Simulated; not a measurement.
**AlPH (doublet): correlated methods under varied settings at distance Al1–P2 = 4.630 Å**

What do other methods and options give for AlPH (doublet) at this geometry, and how long do they take?

The runs use an electronic-structure code, Gaussian basis; the settings change from run to run.

24 further runs of the same task are left out: 22 that didn't finish, 2 set aside as unsound or not needed.

## (1) The system

The geometry derives from a PBE0/def2-TZVP stationary point (not a proven minimum). One bond is set to the value named and the two fragments are kept rigid.

3 atoms, charge 0, spin multiplicity 2.

Atoms are counted from 1 here; the program's logs count them from 0.

Bond lengths: Al1–H3 1.581 Å.

## (2) CCSD/def2-SVPD

in.yaml reads:

```yaml
crystal:
  periodic: [false, false, false]
  atoms:
    - {symbol: Al, position_ang: [0.000000, 0.000000, 1.016200]}
    - {symbol: P, position_ang: [0.000000, 0.000000, -3.613800]}
    - {symbol: H, position_ang: [0.000000, 0.000000, 2.597600]}
basis:
  gaussian: {orbitals: def2-SVPD}
magnetization: {spin_polarized: false, initial_magnetization: 1}
hamiltonian: {xc: {name: PBE0}}
correlation: {method: ccsd, electrons: valence}
scf: {lower_state_search: off}
```

Run with:

```
$ dft run in.yaml --threads 1 --pin off --events-out ev --progress --plain --max-ram 2393MiB
```

Output, shortened:

```text
Functional definition: PBE0
  name "PBE0"
  cite "Adamo & Barone, J. Chem. Phys. 110, 6158 (1999) doi:10.1063/1.478522"
  cite "Perdew, Burke & Ernzerhof, Phys. Rev. Lett. 77, 3865 (1996) doi:10.1103/PhysRevLett.77.3865"
  parent pbe
[...]
506 factors; integrals over basis functions are off by at most 1.0e-3 eV
[...]
mean field -15884.04898279 eV, -583.7280335223 hartree, gradient 2.1e-6 eV, S^2 0.750000; 0 other end points of the search recorded, 0 dependent functions left out
10 core orbitals not correlated: weight in the atoms' cores, before any rotation towards them, 1.000 or more for the frozen orbitals, at most 0.000 for the correlated occupied ones
reference -15860.66541710 eV, -582.8687033331 hartree; 5, 4 occupied and 41, 42 virtual orbitals, 506 factors
second order -3.63955442 eV of doubles, -0.23696710 eV of singles
cycle   1  -4.61060007 eV  change   -7.4e-1 eV  update   9.3e-2
[...]
cycle  24  -5.14049514 eV  change   -3.4e-6 eV  update   2.6e-6
Total energy: -15865.80591224 eV, -583.0576130453 hartree
Checks for a lower state left out: stability, starts, cluster_reference, orbital_swaps, neighbouring_geometries, increment
```

Run time: 2 s. Hardware: 1 thread of Arm Neoverse V1, shared host.

From the report: correlation -5.1405 eV; T1 0.040; largest double amplitude 0.34. The orbitals are Kohn-Sham ones, so correlation energy and T1 don't compare with those on Hartree-Fock orbitals.

## (3) CASSCF(3,3)/6-31G

in.yaml reads:

```yaml
crystal:
  periodic: [false, false, false]
  atoms:
    - {symbol: Al, position_ang: [0.000000, 0.000000, 1.016200]}
    - {symbol: P, position_ang: [0.000000, 0.000000, -3.613800]}
    - {symbol: H, position_ang: [0.000000, 0.000000, 2.597600]}
basis:
  gaussian: {orbitals: 6-31G}
magnetization: {spin_polarized: false, initial_magnetization: 1}
correlation: {active_space: {window: {electrons: 3, orbitals: 3}, states: [{multiplicity: 2, weights: [1, 0.5, 1]}, {multiplicity: 4, weights: [1]}], root: 2}}
output: {forces: true}
```

Launched as before.

Output, shortened:

```text
Functional definition: HF
  name "HF"
  cite "Fock, Z. Phys. 61, 126 (1930) doi:10.1007/BF01340294"
  parent pbe
[...]
532 factors; integrals over basis functions are off by at most 7.1e-8 eV
[...]
mean field -15864.87982402 eV, -583.0235799310 hartree, gradient 9.7e-6 eV, S^2 0.750000; 16 other end points of the search recorded, 0 dependent functions left out
reference -15864.87982402 eV, -583.0235799310 hartree; 15, 14 occupied and 13, 14 virtual orbitals, 532 factors
state -15865.40123814 eV, -583.0427415464 hartree
state -15865.39659534 eV, -583.0425709268 hartree
state -15865.38982333 eV, -583.0423220600 hartree
state -15867.29382782 eV, -583.1122929345 hartree
[...]
Total energy: -15865.38982333 eV, -583.0423220600 hartree
Atom 0 at     0.000000     0.000000     1.016200 Å, force    -0.000000     0.000000    -1.250997 eV/Å
Atom 1 at     0.000000     0.000000    -3.613800 Å, force     0.000000    -0.000000    -0.031867 eV/Å
Atom 2 at     0.000000     0.000000     2.597600 Å, force     0.000000     0.000000     1.282864 eV/Å
Dipole moment:    -0.000000    -0.000000     0.177797 e Å
```

Wall time 2.5 s (1 thread of Arm Neoverse V1, shared host).

From the report: 9 determinants; active occupations (of the averaged states) 1.05, 1.02, 0.93.

## (4) MRCISD+Q(relaxed)(11,6)/6-31G

in.yaml reads:

```yaml
crystal:
  periodic: [false, false, false]
  atoms:
    - {symbol: Al, position_ang: [0.000000, 0.000000, 1.016200]}
    - {symbol: P, position_ang: [0.000000, 0.000000, -3.613800]}
    - {symbol: H, position_ang: [0.000000, 0.000000, 2.597600]}
basis:
  gaussian: {orbitals: 6-31G}
magnetization: {spin_polarized: false, initial_magnetization: 1}
correlation: {method: fic_mrcisd_q_relaxed, electrons: all, active_space: {window: {electrons: 11, orbitals: 6}}}
accuracy: high
```

Launched as before.

Output, shortened:

```text
Functional definition: HF
  name "HF"
  cite "Fock, Z. Phys. 61, 126 (1930) doi:10.1007/BF01340294"
  parent pbe
[...]
544 factors; integrals over basis functions are off by at most 3.5e-9 eV
[...]
mean field -15864.87982404 eV, -583.0235799317 hartree, gradient 2.1e-8 eV, S^2 0.750000; 16 other end points of the search recorded, 0 dependent functions left out
reference -15864.87982404 eV, -583.0235799317 hartree; 15, 14 occupied and 13, 14 virtual orbitals, 544 factors
state -15864.87982404 eV, -583.0235799317 hartree
contracted CI cycle   1: correlation 0.00000000 eV, 0.0000000000 hartree, residual 1.03e1 eV
contracted CI cycle   2: correlation -1.92802462 eV, -0.0708535979 hartree, residual 4.49e0 eV
contracted CI cycle   3: correlation -2.09539502 eV, -0.0770043468 hartree, residual 1.19e0 eV
contracted CI cycle   4: correlation -2.12091070 eV, -0.0779420308 hartree, residual 4.52e-1 eV
[...]
contracted CI cycle  17: correlation -2.14244718 eV, -0.0787334817 hartree, residual 1.79e-4 eV
contracted CI cycle  18: correlation -2.14244718 eV, -0.0787334817 hartree, residual 7.76e-5 eV
contracted CI cycle  19: correlation -2.14244718 eV, -0.0787334817 hartree, residual 3.43e-5 eV
contracted CI cycle  20: correlation -2.14244718 eV, -0.0787334817 hartree, residual 3.00e-5 eV
contracted CI cycle  21: correlation -2.14244718 eV, -0.0787334817 hartree, residual 2.44e-5 eV
contracted CI cycle  22: correlation -2.14244718 eV, -0.0787334817 hartree, residual 1.59e-5 eV
contracted CI cycle  23: correlation -2.14244718 eV, -0.0787334817 hartree, residual 7.51e-6 eV
contracted CI cycle  24: correlation -2.14244718 eV, -0.0787334817 hartree, residual 2.64e-6 eV
contracted CI cycle  25: correlation -2.14244718 eV, -0.0787334817 hartree, residual 1.26e-6 eV
state -15864.87982404 eV, -583.0235799317 hartree; corrected -15867.24884691 eV, -583.1106399165 hartree
WARN: 5 active orbitals are nearly empty or full. The corrections depend on them more than the energy does, and are more stable in an active space without them
Total energy: -15867.24884691 eV, -583.1106399165 hartree
```

Run time: 5.5 s. Hardware: 1 thread of Arm Neoverse V1, shared host.

From the report: 1 determinant; active occupations 2.00, 2.00, 2.00, 2.00, 2.00, 1.00. The report marks this result as in doubt.

## (5) NEVPT4(SD)(9,7)/6-31G

in.yaml: that of step 4 with these lines changed.

```diff
@@ -9,3 +9,3 @@
 magnetization: {spin_polarized: false, initial_magnetization: 1}
-correlation: {method: fic_mrcisd_q_relaxed, electrons: all, active_space: {window: {electrons: 11, orbitals: 6}}}
+correlation: {method: fic_nevpt4_sd, electrons: outside_noble_gas, active_space: {window: {electrons: 9, orbitals: 7}, states: [{multiplicity: 2, weights: [0.5, 0.5, 1]}]}}
 accuracy: high
```

The command is unchanged.

Output, shortened:

```text
Functional definition: HF
  name "HF"
  cite "Fock, Z. Phys. 61, 126 (1930) doi:10.1007/BF01340294"
  parent pbe
[...]
544 factors; integrals over basis functions are off by at most 3.5e-9 eV
[...]
mean field -15864.87982404 eV, -583.0235799317 hartree, gradient 2.1e-8 eV, S^2 0.750000; 16 other end points of the search recorded, 0 dependent functions left out
reference -15864.87982404 eV, -583.0235799317 hartree; 15, 14 occupied and 13, 14 virtual orbitals, 544 factors
state -15866.14824423 eV, -583.0701935140 hartree
state -15865.69877468 eV, -583.0536758125 hartree
state -15865.69756965 eV, -583.0536315286 hartree
state -15866.14824423 eV, -583.0701935140 hartree; corrected -15867.34981244 eV, -583.1143503312 hartree
state -15865.69877468 eV, -583.0536758125 hartree; corrected -15867.00636752 eV, -583.1017289631 hartree
state -15865.69756965 eV, -583.0536315286 hartree; corrected -15867.00505143 eV, -583.1016805977 hartree
an earlier search ended where averaged states of different weights were degenerate, so these states were given the mean of their weights and the orbitals were optimised with it; in the result, neighbours among these states lie up to 1.2e-3 eV apart
Total energy: -15867.09173522 eV, -583.1048661681 hartree
```

Wall time 6 s (1 thread of Arm Neoverse V1, shared host).

From the report: 169 determinants; active occupations (of the averaged states) 2.00, 1.99, 1.72, 1.10, 1.10, 0.79, 0.29.

## (6) CASSCF(1,3)/def2-mTZVP

in.yaml reads:

```yaml
crystal:
  periodic: [false, false, false]
  atoms:
    - {symbol: Al, position_ang: [0.000000, 0.000000, 1.016200]}
    - {symbol: P, position_ang: [0.000000, 0.000000, -3.613800]}
    - {symbol: H, position_ang: [0.000000, 0.000000, 2.597600]}
basis:
  gaussian: {orbitals: def2-mTZVP}
magnetization: {spin_polarized: false, initial_magnetization: 1}
correlation: {active_space: {window: {electrons: 1, orbitals: 3}, states: [{multiplicity: 2, weights: [1, 0.5, 1]}]}}
```

The command is unchanged.

Output, shortened:

```text
Functional definition: HF
  name "HF"
  cite "Fock, Z. Phys. 61, 126 (1930) doi:10.1007/BF01340294"
  parent pbe
[...]
667 factors; integrals over basis functions are off by at most 1.2e-7 eV
[...]
mean field -15866.21673634 eV, -583.0727105526 hartree, gradient 1.3e-6 eV, S^2 0.750000; 14 other end points of the search recorded, 0 dependent functions left out
reference -15866.21673634 eV, -583.0727105526 hartree; 15, 14 occupied and 32, 33 virtual orbitals, 667 factors
state -15865.58565575 eV, -583.0495187686 hartree
state -15865.39908839 eV, -583.0426625445 hartree
state -15860.34265466 eV, -582.8568420323 hartree
Total energy: -15863.45114184 eV, -582.9710768292 hartree
```

It took 2.4 s on 1 thread of Arm Neoverse V1, shared host.

From the report: 3 determinants; active occupations (of the averaged states) 0.40, 0.40, 0.20.

## (7) NEVPT4(SD)(3,9)/6-31G

in.yaml reads:

```yaml
crystal:
  periodic: [false, false, false]
  atoms:
    - {symbol: Al, position_ang: [0.000000, 0.000000, 1.016200]}
    - {symbol: P, position_ang: [0.000000, 0.000000, -3.613800]}
    - {symbol: H, position_ang: [0.000000, 0.000000, 2.597600]}
basis:
  gaussian: {orbitals: 6-31G}
magnetization: {spin_polarized: false, initial_magnetization: 1}
correlation: {method: fic_nevpt4_sd, electrons: outside_noble_gas, active_space: {window: {electrons: 3, orbitals: 9}}}
```

The command is unchanged.

Output, shortened:

```text
Functional definition: HF
  name "HF"
  cite "Fock, Z. Phys. 61, 126 (1930) doi:10.1007/BF01340294"
  parent pbe
[...]
310 factors; integrals over basis functions are off by at most 1.5e-4 eV
[...]
mean field -15864.87976921 eV, -583.0235779166 hartree, gradient 9.5e-6 eV, S^2 0.750000; 16 other end points of the search recorded, 0 dependent functions left out
reference -15864.87976921 eV, -583.0235779166 hartree; 15, 14 occupied and 13, 14 virtual orbitals, 310 factors
state -15865.56022925 eV, -583.0485843621 hartree
state -15865.56022925 eV, -583.0485843621 hartree; corrected -15866.86776025 eV, -583.0966352399 hartree
WARN: 1 active orbitals are nearly empty or full. The corrections depend on them more than the energy does, and are more stable in an active space without them
Total energy: -15866.86776025 eV, -583.0966352399 hartree
```

Run time: 11 s. Hardware: 1 thread of Arm Neoverse V1, shared host; peak memory 0.31 GiB.

From the report: 160 determinants; active occupations 1.90, 1.00, 0.04, 0.04, 0.01, 0.00, 0.00, 0.00, 0.00. The report marks this result as in doubt.

## (8) CCSDT(Q)/B/STO-3G

in.yaml reads:

```yaml
crystal:
  periodic: [false, false, false]
  atoms:
    - {symbol: Al, position_ang: [0.000000, 0.000000, 1.016200]}
    - {symbol: P, position_ang: [0.000000, 0.000000, -3.613800]}
    - {symbol: H, position_ang: [0.000000, 0.000000, 2.597600]}
basis:
  gaussian: {orbitals: STO-3G}
magnetization: {spin_polarized: false, initial_magnetization: 1}
hamiltonian: {xc: {name: PBE0}, pseudopotentials: {relativity: scalar}}
correlation: {method: ccsdt_q_b, electrons: outside_noble_gas}
output: {forces: true}
```

Same command.

Output, shortened:

```text
Functional definition: PBE0
  name "PBE0"
  cite "Adamo & Barone, J. Chem. Phys. 110, 6158 (1999) doi:10.1063/1.478522"
  cite "Perdew, Burke & Ernzerhof, Phys. Rev. Lett. 77, 3865 (1996) doi:10.1103/PhysRevLett.77.3865"
  parent pbe
[...]
280 factors; integrals over basis functions are off by at most 2.7e-8 eV
[...]
mean field -15727.84818498 eV, -577.9877600795 hartree, gradient 1.1e-8 eV, S^2 0.750000; 4 other end points of the search recorded, 0 dependent functions left out
unrestricted determinant -15708.43664496 eV, -577.2743991413 hartree, S^2 1.7500
10 core orbitals not correlated: weight in the atoms' cores, before any rotation towards them, 0.999 or more for the frozen orbitals, at most 0.000 for the correlated occupied ones
reference -15706.67281053 eV, -577.2095794218 hartree; 5, 4 occupied and 4, 5 virtual orbitals, 280 factors
second order -0.96263091 eV of doubles, -0.06150402 eV of singles
cycle   1  -1.38976409 eV  change   -3.7e-1 eV  update   7.0e-2
[...]
cycle  18  -2.02607338 eV  change    1.8e-9 eV  update   9.2e-9
perturbative correction -0.00236255 eV, -0.0000868222 hartree
WARN: these amplitudes may be one of several solutions (largest doubles amplitude 0.97, level shift 0.00 eV)
[...]
Total energy: -15708.70124646 eV, -577.2841230673 hartree
Relativity: scalar
Atom 0 at     0.000000     0.000000     1.016200 Å, force     0.000000     0.000000    -0.066809 eV/Å
Atom 1 at     0.000000     0.000000    -3.613800 Å, force     0.000000     0.000000     0.005826 eV/Å
Atom 2 at     0.000000     0.000000     2.597600 Å, force    -0.000000    -0.000000     0.060984 eV/Å
Dipole moment:    -0.000000     0.000000    -0.224873 e Å
```

Wall time 13 s (1 thread of Arm Neoverse V1, shared host).

From the report: correlation -2.0284 eV; T1 0.018; largest double amplitude 0.97. The orbitals are Kohn-Sham ones, so correlation energy and T1 don't compare with those on Hartree-Fock orbitals. The report flags that the cluster equations may have other roots.

## (9) MRCISD+Q(3,9)/6-31G

in.yaml reads:

```yaml
crystal:
  periodic: [false, false, false]
  atoms:
    - {symbol: Al, position_ang: [0.000000, 0.000000, 1.016200]}
    - {symbol: P, position_ang: [0.000000, 0.000000, -3.613800]}
    - {symbol: H, position_ang: [0.000000, 0.000000, 2.597600]}
basis:
  gaussian: {orbitals: 6-31G}
magnetization: {spin_polarized: false, initial_magnetization: 1}
correlation: {method: fic_mrcisd_q, electrons: outside_noble_gas, active_space: {window: {electrons: 3, orbitals: 9}}}
```

The command is unchanged.

Output, shortened:

```text
Functional definition: HF
  name "HF"
  cite "Fock, Z. Phys. 61, 126 (1930) doi:10.1007/BF01340294"
  parent pbe
[...]
310 factors; integrals over basis functions are off by at most 1.5e-4 eV
[...]
mean field -15864.87976921 eV, -583.0235779166 hartree, gradient 9.5e-6 eV, S^2 0.750000; 16 other end points of the search recorded, 0 dependent functions left out
reference -15864.87976921 eV, -583.0235779166 hartree; 15, 14 occupied and 13, 14 virtual orbitals, 310 factors
state -15865.56022925 eV, -583.0485843621 hartree
contracted CI cycle   1: correlation 0.00000000 eV, 0.0000000000 hartree, residual 6.96e0 eV
contracted CI cycle   2: correlation -1.25794079 eV, -0.0462284712 hartree, residual 1.64e0 eV
contracted CI cycle   3: correlation -1.35748997 eV, -0.0498868363 hartree, residual 5.42e-1 eV
contracted CI cycle   4: correlation -1.37147058 eV, -0.0504006143 hartree, residual 3.37e-1 eV
[...]
contracted CI cycle   9: correlation -1.41570927 eV, -0.0520263560 hartree, residual 4.92e-2 eV
contracted CI cycle  10: correlation -1.41584656 eV, -0.0520314012 hartree, residual 3.29e-2 eV
contracted CI cycle  11: correlation -1.41589898 eV, -0.0520333277 hartree, residual 1.65e-2 eV
contracted CI cycle  12: correlation -1.41591112 eV, -0.0520337741 hartree, residual 9.52e-3 eV
contracted CI cycle  13: correlation -1.41591670 eV, -0.0520339789 hartree, residual 7.55e-3 eV
contracted CI cycle  14: correlation -1.41592209 eV, -0.0520341772 hartree, residual 9.12e-3 eV
contracted CI cycle  15: correlation -1.41592600 eV, -0.0520343206 hartree, residual 7.04e-3 eV
contracted CI cycle  16: correlation -1.41592765 eV, -0.0520343816 hartree, residual 2.78e-3 eV
contracted CI cycle  17: correlation -1.41592792 eV, -0.0520343911 hartree, residual 1.11e-3 eV
state -15865.56022925 eV, -583.0485843621 hartree; corrected -15867.12742361 eV, -583.1061776923 hartree
WARN: 1 active orbitals are nearly empty or full. The corrections depend on them more than the energy does, and are more stable in an active space without them
Total energy: -15867.12742361 eV, -583.1061776923 hartree
```

It took 12 s on 1 thread of Arm Neoverse V1, shared host; peak memory 0.31 GiB.

From the report: 160 determinants; active occupations 1.90, 1.00, 0.04, 0.04, 0.01, 0.00, 0.00, 0.00, 0.00. The report marks this result as in doubt.

## (10) CCSDT on UHF/def2-SVP

in.yaml reads:

```yaml
crystal:
  periodic: [false, false, false]
  atoms:
    - {symbol: Al, position_ang: [0.000000, 0.000000, 1.016200]}
    - {symbol: P, position_ang: [0.000000, 0.000000, -3.613800]}
    - {symbol: H, position_ang: [0.000000, 0.000000, 2.597600]}
basis:
  gaussian: {orbitals: def2-SVP}
magnetization: {spin_polarized: true, initial_magnetization: 1}
correlation: {method: ccsdt, electrons: valence}
scf: {omitted_lower_state_checks: [cluster_reference]}
```

The command is unchanged.

Output, shortened:

```text
Functional definition: HF
  name "HF"
  cite "Fock, Z. Phys. 61, 126 (1930) doi:10.1007/BF01340294"
  parent pbe
[...]
585 factors; integrals over basis functions are off by at most 2.0e-7 eV
[...]
mean field -15862.49481126 eV, -582.9359323287 hartree, gradient 4.7e-10 eV, S^2 1.921003; 23 other end points of the search recorded, 0 dependent functions left out
10 core orbitals not correlated: weight in the atoms' cores, before any rotation towards them, 1.000 or more for the frozen orbitals, at most 0.000 for the correlated occupied ones
reference -15862.49481126 eV, -582.9359323287 hartree; 5, 4 occupied and 26, 27 virtual orbitals, 585 factors
second order -2.69287342 eV of doubles, -0.00000000 eV of singles
cycle   1  -3.40183474 eV  change   -7.1e-1 eV  update   8.9e-2
[...]
cycle  37  -4.92418175 eV  change    1.2e-7 eV  update   6.7e-7
WARN: the results are in doubt because among natural orbitals full CI differs from the method by +1.946 eV
Total energy: -15867.41899301 eV, -583.1168926704 hartree
In doubt: among natural orbitals full CI differs from the method by +1.946 eV
Checks for a lower state left out: cluster_reference
```

Run time: 10 s. Hardware: 1 thread of Arm Neoverse V1, shared host.

From the report: ⟨S²⟩ of the determinant 1.921 (pure doublet: 0.75); correlation -4.9242 eV; T1 0.057; largest double amplitude 0.77. The determinant is far from a pure spin state, so its energy mixes those of several spin states (harmless only where they are near-degenerate, as at dissociation). The program marks this result as in doubt; its last lines say why.

## (11) The runs in one table

Where basis and cores are those of an earlier FCI/6-31G run (-15867.4742 eV), and the state is the same kind, the miss against it is given. † marks a result that the program doubts.

```csv
level,correlated,functions,energy (eV),from FCI (meV),time
CCSD/def2-SVPD (on PBE0 orbitals),valence,56,-15865.8059,,2 s
"CASSCF(3,3)/6-31G (excited root 2 of an average)",,28,-15865.3898,,2.5 s
"MRCISD+Q(relaxed)(11,6)/6-31G †",all,28,-15867.2488,,5.5 s
"NEVPT4(SD)(9,7)/6-31G (mean of several states)",outside noble gas,28,-15867.0917,,6 s
"CASSCF(1,3)/def2-mTZVP (mean of several states)",,47,-15863.4511,,2.4 s
"NEVPT4(SD)(3,9)/6-31G †",outside noble gas,28,-15866.8678,606.5,11 s
"CCSDT(Q)/B/STO-3G (on PBE0 orbitals, relativity set) †",outside noble gas,19,-15708.7012,,13 s
"MRCISD+Q(3,9)/6-31G †",outside noble gas,28,-15867.1274,346.8,12 s
CCSDT on UHF/def2-SVP †,valence,41,-15867.4190,,10 s
```

## (12) What came out

| quantity | value |
| --- | --- |
| runs | 9 |
| quickest | CCSD/def2-SVPD (on PBE0 orbitals), 2 s |
| slowest | CCSDT(Q)/B/STO-3G (on PBE0 orbitals, relativity set) †, 13 s |

What this shows: Total energies in different bases, with other cores or another treatment of relativity can't be set against each other. CCSDT(Q)/B/STO-3G (on PBE0 orbitals, relativity set) † took 6 times as long as CCSD/def2-SVPD (on PBE0 orbitals); the jobs differ in more than the method. Among the correlated runs with a miss given, it spans +347 to +606 meV.
